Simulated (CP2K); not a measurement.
# HF/3-21G run of CH5N (methylamine)

Aim: the vertical ionisation energy of CH5N (methylamine) at HF/3-21G, from 2 runs. 

The results are computed with CP2K 2026.2.

**Experimental background.**

From NIST CCCBDB, for the gas: dipole moment 1.31 D.

The runs below are set against these values where they give the same quantity.

### 1 The structure to begin with

The species is CH5N (7 atoms), meant as a singlet with charge 0. SMILES: `CN`. The coordinates come from a PBE0-D4/def2-TZVP relaxation.

Bond lengths: C1–N2 1.453 Å, C1–H3 1.100 Å, C1–H4 1.092 Å, C1–H5 1.092 Å, N2–H6 1.012 Å, N2–H7 1.012 Å. Angles: C1–N2–H6 110.6°, C1–N2–H7 110.6°, N2–C1–H3 115.4°, N2–C1–H4 109.4°, N2–C1–H5 109.4°, H6–N2–H7 106.7°, H3–C1–H4 107.7°, H3–C1–H5 107.7°, H4–C1–H5 106.9°.

### 2 A single-point energy at HF/3-21G

molecule.xyz

```xyz
7

C     -0.473800    -0.138400    -0.281500
N      0.801600     0.390900     0.170500
H     -0.984400    -0.806400     0.427500
H     -0.327200    -0.690700    -1.212500
H     -1.150500     0.689300    -0.505500
H      1.448000    -0.360600     0.373500
H      0.686300     0.915800     1.027900
```

run.inp

```
&GLOBAL
 PROJECT_NAME run
 RUN_TYPE ENERGY
 PRINT_LEVEL MEDIUM
&END

&FORCE_EVAL
 METHOD Quickstep
 &DFT
  BASIS_SET_FILE_NAME ./3_21g.basis
  POTENTIAL_FILE_NAME POTENTIAL
  CHARGE 0
  MULTIPLICITY 1
  ! Quickstep
  &QS
   METHOD GAPW
   EPS_DEFAULT 1.0E-10
  &END
  ! real-space grids
  &MGRID
   CUTOFF 280
   REL_CUTOFF 50
   NGRIDS 4
  &END
  &POISSON
   PERIODIC NONE
   POISSON_SOLVER WAVELET
  &END
  ! SCF settings
  &SCF
   SCF_GUESS ATOMIC
   EPS_SCF 1.0E-07
   MAX_SCF 80
   ADDED_MOS 10
   &DIAGONALIZATION
    ALGORITHM STANDARD
   &END
   &MIXING
    METHOD DIRECT_P_MIXING
    ALPHA 0.4
   &END
  &END
  &XC
   &XC_FUNCTIONAL NONE
   &END
   &HF
    FRACTION 1
    &SCREENING
     EPS_SCHWARZ 1.0E-10
     SCREEN_ON_INITIAL_P F
    &END
    &INTERACTION_POTENTIAL
     POTENTIAL_TYPE COULOMB
    &END
    &MEMORY
     MAX_MEMORY 1050
    &END
   &END
  &END
  &PRINT
   &MOMENTS
    PERIODIC F
    REFERENCE COM
    MAX_MOMENT 1
   &END
   &MO ON
    ENERGIES T
    OCCUPATION_NUMBERS T
    NDIGITS 6
    &EACH
     QS_SCF 0
    &END
    ADD_LAST NUMERIC
   &END
   &LOWDIN ON
   &END
   &HIRSHFELD OFF
   &END
  &END
 &END
 &SUBSYS
  &CELL
   ABC [angstrom] 12.6 12.6 12.6
   PERIODIC NONE
  &END
  &TOPOLOGY
   COORD_FILE_NAME molecule.xyz
   COORD_FILE_FORMAT XYZ
   &CENTER_COORDINATES
   &END
  &END
  &KIND C
   BASIS_SET 3-21G
   POTENTIAL ALL
   LEBEDEV_GRID 194
   RADIAL_GRID 100
  &END
  &KIND N
   BASIS_SET 3-21G
   POTENTIAL ALL
   LEBEDEV_GRID 194
   RADIAL_GRID 100
  &END
  &KIND H
   BASIS_SET 3-21G
   POTENTIAL ALL
   LEBEDEV_GRID 194
   RADIAL_GRID 100
  &END
 &END
&END
```

Started as:

```console
$ OMP_NUM_THREADS=1 cp2k.psmp run.inp > run.out
```

The program printed:

```text
CP2K| version string:                                       CP2K version 2026.2
[...]
 GLOBAL| Method name                                                        CP2K
[...]
 GLOBAL| Run type                                                         ENERGY
[...]
 DFT| Spin restricted Kohn-Sham (RKS) calculation                            RKS
 DFT| Multiplicity                                                             1
[...]
 DFT| Charge                                                                   0
[...]
 QS| Method:                                                                GAPW
[...]
 QS| Density cutoff [a.u.]:                                                140.0
[...]
 QS| Relative density cutoff [a.u.]:                                        25.0
[...]
                             - Atoms:                                          7
[...]
                             - Spherical basis functions:                     28
[...]
 Number of electrons:                                                         18
[...]
     1 P_Mix/Diag. 0.40E+00    1.2     0.51692629       -95.2110096928 -9.52E+01
[...]
    16 DIIS/Diag.  0.87E-07    0.7     0.00000007       -94.6805436389 -1.28E-13
  *** SCF run converged in    16 steps ***
[...]
  Overlap energy of the core charge distribution:               0.00000274617860
  Self energy of the core charge distribution:                -83.96469315658277
  Core Hamiltonian energy:                                    -11.71125572554971
  Hartree energy:                                              30.95800115758104
  Exchange-correlation energy:                                  0.00000000000000
  Hartree-Fock Exchange energy:                               -13.53582904373119
[...]
                     Mulliken Population Analysis
 #  Atom  Element  Kind  Atomic population                           Net charge
       1     C        1          6.379363                             -0.379363
       2     N        2          7.769724                             -0.769724
       3     H        3          0.840111                              0.159889
       4     H        3          0.792641                              0.207359
       5     H        3          0.792616                              0.207384
       6     H        3          0.712760                              0.287240
       7     H        3          0.712785                              0.287215
 # Total charge                             18.000000                 -0.000000
[...]
  Dipole moment [Debye]
    X= -0.6101135E+00 Y= -0.9948159E+00 Z=  0.1230231E+01  Total=      1.6956904
 ENERGY| Total FORCE_EVAL ( QS ) energy [hartree]            -94.680543638877808
[...]
```

It took 13 s on 1 thread of Arm Neoverse V1, shared host; peak memory 0.74 GiB.

### 3 The doublet cation at the same level

gas.inp

```
&GLOBAL
    PROJECT gas
    RUN_TYPE ENERGY
    PRINT_LEVEL MEDIUM
&END GLOBAL

&FORCE_EVAL
    METHOD QUICKSTEP
    &DFT
        BASIS_SET_FILE_NAME ./3_21g.basis
        POTENTIAL_FILE_NAME POTENTIAL
        CHARGE 1
        MULTIPLICITY 2
        UNRESTRICTED_KOHN_SHAM T
        ! Quickstep
        &QS
            METHOD GAPW
            EPS_DEFAULT 1.0E-10
        &END QS
        &MGRID
            CUTOFF 280
            REL_CUTOFF 50
            NGRIDS 4
        &END MGRID
        ! isolated system
        &POISSON
            PERIODIC NONE
            POISSON_SOLVER WAVELET
        &END POISSON
        ! SCF settings
        &SCF
            SCF_GUESS ATOMIC
            EPS_SCF 1.0E-06
            MAX_SCF 30
            &OT
                MINIMIZER CG
                PRECONDITIONER FULL_SINGLE_INVERSE
            &END OT
            &OUTER_SCF
                EPS_SCF 1.0E-06
                MAX_SCF 8
            &END OUTER_SCF
        &END SCF
        ! functional
        &XC
            &XC_FUNCTIONAL NONE
            &END XC_FUNCTIONAL
            &HF
                FRACTION 1
                &SCREENING
                    EPS_SCHWARZ 1.0E-10
                &END SCREENING
                &MEMORY
                    MAX_MEMORY 1050
                &END MEMORY
            &END HF
        &END XC
        ! extra output
        &PRINT
            &MOMENTS
                PERIODIC F
                REFERENCE COM
                MAX_MOMENT 1
            &END MOMENTS
            &MO_CUBES
                NLUMO 5
                NHOMO -1
                WRITE_CUBE F
            &END MO_CUBES
            &LOWDIN ON
            &END LOWDIN
            &HIRSHFELD OFF
            &END HIRSHFELD
        &END PRINT
    &END DFT
    &SUBSYS
        ! vacuum box
        &CELL
            ABC 12.6 12.6 12.6
            PERIODIC NONE
        &END CELL
        &COORD
            C     -0.473800    -0.138400    -0.281500
            N      0.801600     0.390900     0.170500
            H     -0.984400    -0.806400     0.427500
            H     -0.327200    -0.690700    -1.212500
            H     -1.150500     0.689300    -0.505500
            H      1.448000    -0.360600     0.373500
            H      0.686300     0.915800     1.027900
        &END COORD
        &TOPOLOGY
            &CENTER_COORDINATES
            &END CENTER_COORDINATES
        &END TOPOLOGY
        &KIND C
            BASIS_SET 3-21G
            POTENTIAL ALL
            LEBEDEV_GRID 194
            RADIAL_GRID 100
        &END KIND
        &KIND N
            BASIS_SET 3-21G
            POTENTIAL ALL
            LEBEDEV_GRID 194
            RADIAL_GRID 100
        &END KIND
        &KIND H
            BASIS_SET 3-21G
            POTENTIAL ALL
            LEBEDEV_GRID 194
            RADIAL_GRID 100
        &END KIND
    &END SUBSYS
&END FORCE_EVAL
```

Started as:

```console
$ OMP_NUM_THREADS=1 cp2k.psmp gas.inp > gas.out
```

The program printed:

```text
CP2K| version string:                                       CP2K version 2026.2
[...]
 GLOBAL| Method name                                                        CP2K
[...]
 GLOBAL| Run type                                                         ENERGY
[...]
 DFT| Spin unrestricted (spin-polarized) Kohn-Sham calculation               UKS
 DFT| Multiplicity                                                             2
[...]
 DFT| Charge                                                                   1
[...]
 QS| Method:                                                                GAPW
[...]
 QS| Density cutoff [a.u.]:                                                140.0
[...]
 QS| Relative density cutoff [a.u.]:                                        25.0
[...]
                             - Atoms:                                          7
[...]
                             - Spherical basis functions:                     28
[...]
 Number of electrons:                                                          9
[...]
     1 OT CG       0.80E-01    1.3     0.49428949       -90.9163742299 -9.09E+01
[...]
    29 OT CG       0.90E-01    0.9     0.00000054       -94.3858940080 -2.77E-11
  *** SCF run converged in    29 steps ***
[...]
  Overlap energy of the core charge distribution:               0.00000274617860
  Self energy of the core charge distribution:                -83.96469315658277
  Core Hamiltonian energy:                                    -12.10611013809264
  Hartree energy:                                              31.33187128544019
  Exchange-correlation energy:                                  0.00000000000000
  Hartree-Fock Exchange energy:                               -13.21664628936784
[...]
                     Mulliken Population Analysis
 #  Atom  Element  Kind  Atomic population (alpha,beta) Net charge  Spin moment
       1     C        1         3.189391     3.326990    -0.516381    -0.137600
       2     N        2         4.271127     3.151138    -0.422265     1.119989
       3     H        3         0.372011     0.281154     0.346836     0.090857
       4     H        3         0.339577     0.322795     0.337628     0.016783
       5     H        3         0.339572     0.322773     0.337655     0.016800
       6     H        3         0.244164     0.297574     0.458262    -0.053410
       7     H        3         0.244158     0.297577     0.458265    -0.053419
 # Total charge and spin        9.000000     8.000000     1.000000     1.000000
[...]
  Dipole moment [Debye]
    X=  0.9960242E+00 Y= -0.2493444E+00 Z=  0.1645874E+01  Total=      1.9398812
[...]
 HOMO - LUMO gap [eV] :   15.383391
 ENERGY| Total FORCE_EVAL ( QS ) energy [hartree]            -94.385894007969142
[...]
```

Wall time 98 s (1 thread of Arm Neoverse V1, shared host); peak memory 0.79 GiB.

### 4 Outcome

Level: HF/3-21G.

| quantity | value |
| --- | --- |
| singlet CH5N: total energy | -94.68054 Eh |
| singlet CH5N: dipole moment | 1.70 D |
| singlet CH5N: HOMO energy | -10.12 eV |
| singlet CH5N: LUMO energy | 7.33 eV |
| singlet CH5N: HOMO–LUMO gap | 17.45 eV |
| doublet cation: total energy | -94.38589 Eh |
| doublet cation: HOMO energy (highest over α and β) | -21.27 eV |
| doublet cation: LUMO energy (lowest over α and β) | -6.04 eV |
| doublet cation: ⟨S²⟩ | 0.760 |
| vertical ionisation energy (to the doublet cation) | 8.018 eV |

What this shows: The vertical ionisation energy comes to 8.02 eV (185 kcal/mol). −ε(HOMO) before ionisation, 10.12 eV, is 2.11 eV above this ionisation energy. At HF/3-21G: Experiment gives 1.31 D for the dipole moment (NIST CCCBDB), so the computed value is 0.39 D (29 %) too high.
